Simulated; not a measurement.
### Question
ZrB₂ in space group P6/mmm (No. 191; Zr on 1a, B on 2d) is relaxed with the unnamed program at the LDA level (PAW). What lattice parameters of the conventional cell result?

### Answer
a = 3.133 Å, c = 3.489 Å.

### Question
Is it a metal or does it have a gap at this level?

### Answer
No gap at this level.

Measured, for comparison: a (Å) 3.170 [room temperature; as given in Yanhui Zhang, Alessandro Lunghi, Stefano Sanvito, Acta Materialia (2020), arXiv:1911.03307] against 3.133; c (Å) 3.532 [room temperature; as given in Yanhui Zhang, Alessandro Lunghi, Stefano Sanvito, Acta Materialia (2020), arXiv:1911.03307] against 3.489. The calculation is for a static lattice.

The LDA relaxation kept the symmetry of its start; of distortions, only those at the zone centre were tested. No spin polarisation was allowed. Scalar-relativistic: spin–orbit coupling is off unless named, which matters more the heavier the elements.

Potentials: the earlier of the program's two PAW sets. The files were generated under PBE; for other functionals the program regenerates the frozen cores, and for LDA and PBEsol the local potential too.
